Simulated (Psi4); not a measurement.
CH$_{5}$Si, charge -1, singlet, at the geometry of the source list (a gas-phase anion, which may not be bound at this level); B3LYP/cc-pVDZ, TDDFT (Psi4).

Input for Psi4:
```
memory 2 GB

molecule mol {
-1 1
C     0.000000    0.198748   -0.787253
Si    0.000000    0.198748    1.092916
H     0.000000   -0.821014   -1.179150
H    -0.883140    0.708629   -1.179150
H     0.883140    0.708629   -1.179150
H    -1.204844   -0.496869    1.615895
H     1.204844   -0.496869    1.615895
symmetry c1
}

set {
  basis cc-pvdz
  reference rks
  puream true
  save_jk true
  tdscf_states [5]
  tdscf_tda false
  d_convergence 1e-8
}

energy('td-b3lyp')
print_variables()
```

What the program printed (banner, timings and long lists left out):

```
   => Loading Basis Set <=

    Name: CC-PVDZ
    Role: ORBITAL
    Keyword: BASIS

         ---------------------------------------------------------
                                   SCF
               by Justin Turney, Rob Parrish, Andy Simmonett
                          and Daniel G. A. Smith
                              RKS Reference
         ---------------------------------------------------------

  ==> Geometry <==

    Molecular point group: c1
    Full point group: Cs

    Geometry (in Angstrom), charge = -1, multiplicity = 1:

       Center              X                  Y                   Z               Mass
    ------------   -----------------  -----------------  -----------------  -----------------
         C           -0.031147121928     1.249784520576     0.000000000000    12.000000000000
         SI          -0.031147121928    -0.630384479424     0.000000000000    27.976926534650
         H            0.988614878072     1.641681520576     0.000000000000     1.007825032230
         H           -0.541028121928     1.641681520576    -0.883140000000     1.007825032230
         H           -0.541028121928     1.641681520576     0.883140000000     1.007825032230
         H            0.664469878072    -1.153363479424    -1.204844000000     1.007825032230
         H            0.664469878072    -1.153363479424     1.204844000000     1.007825032230

  Running in c1 symmetry.

  Rotational constants: A =      2.43134  B =      0.39027  C =      0.37248 [cm^-1]
  Rotational constants: A =  72889.67206  B =  11699.99210  C =  11166.73926 [MHz]
  Nuclear repulsion =   55.637895898273470

  Charge       = -1
  Multiplicity = 1
  Electrons    = 26
  Nalpha       = 13
  Nbeta        = 13

  ==> Algorithm <==

  SCF Algorithm Type is DF.
  DIIS enabled.
  MOM disabled.
  Fractional occupation disabled.
  Guess Type is SAD.
  Energy threshold   = 1.00e-06
  Density threshold  = 1.00e-08
  Integral threshold = 1.00e-12

  ==> Primary Basis <==

  Basis Set: CC-PVDZ
    Blend: CC-PVDZ
    Number of shells: 29
    Number of basis functions: 57
    Number of Cartesian functions: 59
    Spherical Harmonics?: true
    Max angular momentum: 2

  ==> DFT Potential <==

   => LibXC <=

    Version 7.1.2
    S. Lehtola, C. Steigemann, M. J. T. Oliveira, and M. A. L. Marques,  SoftwareX 7, 1–5 (2018) (10.1016/j.softx.2017.11.002)

   => Composite Functional: B3LYP <=

    B3LYP Hyb-GGA Exchange-Correlation Functional

    P. J. Stephens, F. J. Devlin, C. F. Chabalowski, and M. J. Frisch,  J. Phys. Chem. 98, 11623 (1994) (10.1021/j100096a001)

    Deriv               =              1
    GGA                 =           TRUE
    Meta                =          FALSE

    Exchange Hybrid     =           TRUE
    MP2 Hybrid          =          FALSE

   => Exchange Functionals <=

    0.0800   Slater exchange
    0.7200         Becke 88

   => Exact (HF) Exchange <=

    0.2000               HF

   => Correlation Functionals <=

    0.1900   Vosko, Wilk & Nusair (VWN5_RPA)
    0.8100   Lee, Yang & Parr

   => LibXC Density Thresholds  <==

    XC_HYB_GGA_XC_B3LYP:  1.00E-15

   => Molecular Quadrature <=

    Radial Scheme          =       TREUTLER
    Pruning Scheme         =           NONE
    Nuclear Scheme         =       TREUTLER

    Blocking Scheme        =         OCTREE
    BS radius alpha        =              1
    Pruning alpha          =              1
    Radial Points          =             75
    Spherical Points       =            302
    Total Points           =         151947
    Total Blocks           =           1213
    Max Points             =            256
    Max Functions          =             57
    Weights Tolerance      =       1.00E-15

   => Loading Basis Set <=

    Name: (CC-PVDZ AUX)
    Role: JKFIT
    Keyword: DF_BASIS_SCF

  ==> Integral Setup <==

  SCF_SUBTYPE=INCORE selected. In-core MEM_DF algorithm will be used.
  Using in-core AOs.

  ==> MemDFJK: Density-Fitted J/K Matrices <==

    J tasked:                   Yes
    K tasked:                   Yes
    wK tasked:                   No
    Algorithm:                 Core
    Schwarz Cutoff:           1E-12
    Mask sparsity (%):       0.0000
    Fitting Condition:        1E-10

   => Auxiliary Basis Set <=

  Basis Set: (CC-PVDZ AUX)
    Blend: CC-PVDZ-JKFIT
    Number of shells: 105
    Number of basis functions: 297
    Number of Cartesian functions: 336
    Spherical Harmonics?: true
    Max angular momentum: 3

  Minimum eigenvalue in the overlap matrix is 1.1972088418E-02.
  Reciprocal condition number of the overlap matrix is 2.3832097097E-03.
    Using symmetric orthogonalization.

  ==> Pre-Iterations <==

  SCF Guess: Superposition of Atomic Densities via on-the-fly atomic UHF (no occupation information).

   -------------------------
    Irrep   Nso     Nmo
   -------------------------
     A         57      57
   -------------------------
    Total      57      57
   -------------------------

  ==> Iterations <==

                           Total Energy        Delta E     RMS |[F,P]|

   @DF-RKS iter SAD:  -330.08906779187271   -3.30089e+02   0.00000e+00
   @DF-RKS iter   1:  -330.24668056263658   -1.57613e-01   1.27675e-02 DIIS/ADIIS
   @DF-RKS iter   2:  -330.06371757697366    1.82963e-01   1.54282e-02 DIIS/ADIIS
   @DF-RKS iter   3:  -330.57475719735118   -5.11040e-01   1.25844e-03 DIIS/ADIIS
   @DF-RKS iter   4:  -330.57851084859300   -3.75365e-03   4.79043e-04 DIIS/ADIIS
   @DF-RKS iter   5:  -330.57911644683037   -6.05598e-04   6.51294e-05 DIIS
   @DF-RKS iter   6:  -330.57912659350694   -1.01467e-05   1.17146e-05 DIIS
   @DF-RKS iter   7:  -330.57912695014539   -3.56638e-07   1.31484e-06 DIIS
   @DF-RKS iter   8:  -330.57912695450290   -4.35750e-09   3.85320e-07 DIIS
   @DF-RKS iter   9:  -330.57912695488153   -3.78634e-10   6.35881e-08 DIIS
   @DF-RKS iter  10:  -330.57912695489250   -1.09708e-11   6.70659e-09 DIIS
  Energy and wave function converged.

  ==> Post-Iterations <==

[...]
  @DF-RKS Final Energy:  -330.57912695489250
    Total Energy =                       -330.5791269548925015
[...]
 Dipole Y            :         -1.1124955            2.4408497            1.3283542
 Dipole Z            :         -0.0000000            0.0000000           -0.0000000
 Magnitude           :                                                    1.3866944

 ------------------------------------------------------------------------------------

******************************************************************************************
**********                               WARNING                                **********
**********       The names of excited state variables changed between 1.5       **********
**********     and 1.6. For a quick solution, remove the symmetry specifier     **********
**********   from the variable name. For full details, see 'Notes on Psivars'   **********
**********                        in the documentation.                         **********
******************************************************************************************

         ---------------------------------------------------------
                         TDSCF excitation energies
                 by Andrew M. James and Daniel G. A. Smith
         ---------------------------------------------------------

  ==> Options <==

     Residual threshold  : 1.0000e-06
     Initial guess       : denominators
     Reference           : RHF
     Solver type         : RPA (Hamiltonian)

  ==> Requested Excitations <==

      5 singlet states with A symmetry

  ==> Seeking the lowest 5 singlet states with A symmetry

                        Generalized Hamiltonian Solver
                              By Andrew M. James

  ==> Options <==

    Max number of iterations        = 60
    Eigenvector tolerance           = 1.0000e-06
    Max number of expansion vectors = 1500

  => Iterations <=
                              Max[D[value]]     Max[|R|]   # vectors
  HamiltonianSolver iter   1:   1.96510e-01  1.11885e-01     20
  HamiltonianSolver iter   2:   6.06610e-03  1.90812e-02     30
  HamiltonianSolver iter   3:   7.73059e-05  3.38600e-03     40
  HamiltonianSolver iter   4:   1.89110e-06  6.03052e-04     50
  HamiltonianSolver iter   5:   3.96195e-08  1.13282e-04     60
  HamiltonianSolver iter   6:   1.35339e-09  1.96604e-05     70
  HamiltonianSolver iter   7:   4.11781e-11  3.71468e-06     80
  HamiltonianSolver iter   8:   1.25330e-12  7.19134e-07     86      Converged

******************************************************************************************
**********                               WARNING                                **********
**********  Length-gauge rotatory strengths are **NOT** gauge-origin invariant  **********
******************************************************************************************

                                    Excitation Energy         Total Energy        Oscillator Strength             Rotatory Strength
     #   Sym: GS->ES (Trans)        au              eV              au          au (length)    au (velocity)    au (length)    au (velocity)
    ---- -------------------- --------------- --------------- --------------- --------------- --------------- --------------- ---------------
     1        A->A (1 A)       0.11877         3.23185        -330.46036       0.0264          0.0389          0.0000          0.0000
     2        A->A (1 A)       0.17769         4.83522        -330.40144       0.0000          0.0003         -0.0000         -0.0000
     3        A->A (1 A)       0.17801         4.84391        -330.40112       0.0085          0.0365          0.0000          0.0000
     4        A->A (1 A)       0.18489         5.03113        -330.39424       0.0305          0.0425         -0.0000         -0.0000
     5        A->A (1 A)       0.19037         5.18011        -330.38876       0.1075          0.1509         -0.0000         -0.0000

Contributing excitations and de-excitations
Only contributions with abs(coeff) > 1.00e-01 will be printed:

Excited State    1 (1 A):   0.11877 au   383.63 nm f = 0.0264
  Sums of squares: Xssq =  1.001944e+00; Yssq =  1.944252e-03; Xssq - Yssq =  1.000000e+00
     13a  ->  14a     0.998901 (99.780%)

Excited State    2 (1 A):   0.17769 au   256.42 nm f = 0.0000
  Sums of squares: Xssq =  1.000114e+00; Yssq =  1.143932e-04; Xssq - Yssq =  1.000000e+00
     13a  ->  15a     0.937557 (87.901%)
     13a  ->  17a     0.346594 (12.013%)

Excited State    3 (1 A):   0.17801 au   255.96 nm f = 0.0085
  Sums of squares: Xssq =  1.001015e+00; Yssq =  1.015328e-03; Xssq - Yssq =  1.000000e+00
     13a  ->  16a    -0.968826 (93.862%)
     13a  ->  18a    -0.243123 ( 5.911%)

Excited State    4 (1 A):   0.18489 au   246.43 nm f = 0.0305
  Sums of squares: Xssq =  1.001713e+00; Yssq =  1.713414e-03; Xssq - Yssq =  1.000000e+00
     13a  ->  16a     0.235026 ( 5.524%)
     13a  ->  18a    -0.948001 (89.871%)
     13a  ->  19a     0.204287 ( 4.173%)

Excited State    5 (1 A):   0.19037 au   239.35 nm f = 0.1075
  Sums of squares: Xssq =  1.006124e+00; Yssq =  6.124458e-03; Xssq - Yssq =  1.000000e+00
     13a  ->  15a     0.345772 (11.956%)
     13a  ->  17a    -0.931064 (86.688%)

******************************************************************************************
**********                               WARNING                                **********
**********       The names of excited state variables changed between 1.5       **********
**********     and 1.6. For a quick solution, remove the symmetry specifier     **********
**********   from the variable name. For full details, see 'Notes on Psivars'   **********
**********                        in the documentation.                         **********
******************************************************************************************

  Variable Map:
  ----------------------------------------------------------------------------
[...]
  Array Variable Map:
  ----------------------------------------------------------------------------
[...]
[...]
```
